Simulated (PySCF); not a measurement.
**AlH3Cl− (SMILES [AlH3-][Cl]): B3LYP/STO-3G**

Aim: the energy change on altering one bond length of AlH3Cl− at B3LYP/STO-3G, from 2 runs. The job is set up through a Python script.

Program for the calculation: PySCF 2.14.0.

12 further runs of the same task are left out: 1 that didn't finish, 11 set aside as unsound or not needed.

## 1. The molecule

AlH3Cl− has 5 atoms, charge -1, and is taken as a singlet. SMILES: `[AlH3-][Cl]`. The shape comes from GFN2-xTB, which is rough for such elements, and wasn't checked as a minimum.

Bond lengths: Al1–Cl2 2.098 Å, Al1–H3 1.609 Å, Al1–H4 1.608 Å, Al1–H5 1.608 Å. Angles: Cl2–Al1–H3 107.0°, Cl2–Al1–H4 107.0°, Cl2–Al1–H5 107.1°, H3–Al1–H4 111.8°, H3–Al1–H5 111.7°, H4–Al1–H5 111.8°.

## 2. A single-point energy at B3LYP/STO-3G

File run.py:

```python
from pyscf import gto, dft

mol = gto.M(
    atom='''
Al   0.109160  -0.000440  -0.082500
Cl  -1.562720  -0.002110   1.184250
H    0.226090   1.478490  -0.704190
H   -0.160190  -1.106410  -1.218300
H    1.387660  -0.369540   0.820730
''',
    basis='sto-3g',
    charge=-1,
    verbose=3,
    max_memory=1860,
)

calc0 = dft.RKS(mol, xc='b3lyp')
calc0.grids.level = 5
calc0.conv_tol = 1e-10
calc0.kernel()
if not calc0.converged:
    calc0 = calc0.newton().run(calc0.mo_coeff, calc0.mo_occ)

e_tot = calc0.e_tot
print('Final energy', e_tot)
```

The run is started by

```
$ OMP_NUM_THREADS=1 python run.py
```

Standard output:

```text
converged SCF energy = -696.494831864283
Final energy -696.4948318642831
```

Wall time 4.2 s (1 thread of Arm Neoverse N1, shared host); peak memory 0.21 GiB.

## 3. The distorted shape at the same level

File run.py:

```python
from pyscf import gto, dft

system = gto.Mole()
system.atom = '''
Al       0.085778      -0.296180       0.041819
Cl      -1.586102      -0.297850       1.308569
H        0.226090       1.478490      -0.704190
H       -0.183572      -1.402150      -1.093981
H        1.364278      -0.665280       0.945049
'''
system.verbose = 4
system.basis = 'sto-3g'
system.max_memory = 1860
system.spin = 0
system.charge = -1
system.build()

calc0 = dft.RKS(system)
calc0.xc = 'b3lyp'
calc0.grids.level = 5
calc0.conv_tol = 1e-10
calc0.kernel()
if not calc0.converged:
    calc0 = calc0.newton().run(calc0.mo_coeff, calc0.mo_occ)

e_tot = calc0.e_tot
print('E(%s) = %.9f' % ('B3LYP', e_tot))
```

The run is started by

```
$ OMP_NUM_THREADS=1 python run.py
```

Standard output:

```text
PySCF version 2.14.0

[INPUT] num. atoms = 5
[INPUT] num. electrons = 34
[INPUT] charge = -1
[INPUT] spin (= nelec alpha-beta = 2S) = 0
[INPUT] symmetry False subgroup None
[INPUT] Mole.unit = angstrom
[INPUT] Symbol           X                Y                Z      unit          X                Y                Z       unit  Magmom
[INPUT]  1 Al     0.085778000000  -0.296180000000   0.041819000000 AA    0.162096927513  -0.559699083574   0.079026456803 Bohr   0.0
[INPUT]  2 Cl    -1.586102000000  -0.297850000000   1.308569000000 AA   -2.997298385625  -0.562854926202   2.472837025096 Bohr   0.0
[INPUT]  3 H      0.226090000000   1.478490000000  -0.704190000000 AA    0.427248179503   2.793941177908  -1.330726239657 Bohr   0.0
[INPUT]  4 H     -0.183572000000  -1.402150000000  -1.093981000000 AA   -0.346900804139  -2.649679485559  -2.067324475478 Bohr   0.0
[INPUT]  5 H      1.364278000000  -0.665280000000   0.945049000000 AA    2.578111777769  -1.257196996151   1.785883784294 Bohr   0.0

nuclear repulsion = 77.2189974519587
number of shells = 13
number of NR pGTOs = 63
number of NR cGTOs = 21
basis = sto-3g
ecp = {}

******** <class 'pyscf.dft.rks.RKS'> ********
method = RKS
initial guess = minao
damping factor = 0
level_shift factor = 0
DIIS = <class 'pyscf.scf.diis.CDIIS'>
diis_start_cycle = 1
diis_space = 8
diis_damp = 0
SCF conv_tol = 1e-10
SCF conv_tol_grad = None
SCF max_cycles = 50
direct_scf = True
direct_scf_tol = 1e-13
XC library pyscf.dft.libxc version 7.0.0
    S. Lehtola, C. Steigemann, M. J.T. Oliveira, and M. A.L. Marques.,  SoftwareX 7, 1–5 (2018)
XC functionals = b3lyp
    P. J. Stephens, F. J. Devlin, C. F. Chabalowski, and M. J. Frisch.,  J. Phys. Chem. 98, 11623 (1994)
radial grids:
    Treutler-Ahlrichs [JCP 102, 346 (1995); DOI:10.1063/1.469408] (M4) radial grids

becke partition: Becke, JCP 88, 2547 (1988); DOI:10.1063/1.454033
pruning grids: <function nwchem_prune>
grids dens level: 5
symmetrized grids: False
atomic radii adjust function: <function treutler_atomic_radii_adjust>
small_rho_cutoff = 0
Set gradient conv threshold to 1e-05
Initial guess from minao.
tot grids = 156720
init E= -695.855009285581
  HOMO = -0.283828844739274  LUMO = 0.0883995042950882  gap/eV = 10.12885
cycle= 1 E= -696.43897242304  delta_E= -0.584  |g|= 0.211  |ddm|= 2.14
  HOMO = 0.082223582733996  LUMO = 0.460196324255086  gap/eV = 10.28516
cycle= 2 E= -696.448481386343  delta_E= -0.00951  |g|= 0.156  |ddm|= 0.672
  HOMO = 0.0769173166428047  LUMO = 0.47662401864688  gap/eV = 10.87657
cycle= 3 E= -696.458326931652  delta_E= -0.00985  |g|= 0.0126  |ddm|= 0.29
  HOMO = 0.0806868668719858  LUMO = 0.478741196543795  gap/eV = 10.83161
cycle= 4 E= -696.458425345422  delta_E= -9.84e-05  |g|= 0.00143  |ddm|= 0.0346
  HOMO = 0.0799547802152499  LUMO = 0.478443921163019  gap/eV = 10.84344
cycle= 5 E= -696.458426709377  delta_E= -1.36e-06  |g|= 0.000308  |ddm|= 0.00451
  HOMO = 0.0800241479065836  LUMO = 0.478477907207905  gap/eV = 10.84248
cycle= 6 E= -696.458426770325  delta_E= -6.09e-08  |g|= 8.13e-06  |ddm|= 0.000822
  HOMO = 0.0800273405718809  LUMO = 0.478479212099202  gap/eV = 10.84243
cycle= 7 E= -696.458426770366  delta_E= -4.09e-11  |g|= 2.11e-07  |ddm|= 2.21e-05
  HOMO = 0.0800273822558994  LUMO = 0.47847927974041  gap/eV = 10.84243
Extra cycle  E= -696.458426770366  delta_E= -4.55e-13  |g|= 1.53e-07  |ddm|= 6.86e-07
converged SCF energy = -696.458426770366
E(B3LYP) = -696.458426770
```

It took 4.2 s on 1 thread of Arm Neoverse N1, shared host; peak memory 0.21 GiB.

## 4. What came out

Level: B3LYP/STO-3G.

| quantity | value |
| --- | --- |
| first shape: total energy | -696.49483 Eh |
| first shape: HOMO energy | 1.64 eV |
| first shape: LUMO energy | 15.01 eV |
| first shape: HOMO–LUMO gap (to an unbound level, set by the basis) | 13.37 eV |
| distorted shape: total energy | -696.45843 Eh |
| distorted shape: HOMO energy | 2.18 eV |
| distorted shape: LUMO energy | 13.02 eV |
| distorted shape: HOMO–LUMO gap (to an unbound level, set by the basis) | 10.84 eV |
| energy change with the Al1–H3 bond stretched from 1.609 to 1.930 Å | 0.991 eV |

What this shows: With the Al1–H3 bond stretched from 1.609 to 1.930 Å the energy rises by 0.99 eV (22.8 kcal/mol). The first shape isn't relaxed at this level, so the change isn't measured from a minimum. The minimal basis adds a large error of its own. The HOMO (first shape) lies at positive energy, 1.64 eV; only total energies tell whether the electron is bound. Mulliken charges (distorted shape) run from -0.61 on Cl2 to +0.67 on Al1. The HOMO (distorted shape) lies at positive energy, 2.18 eV; only total energies tell whether the electron is bound.
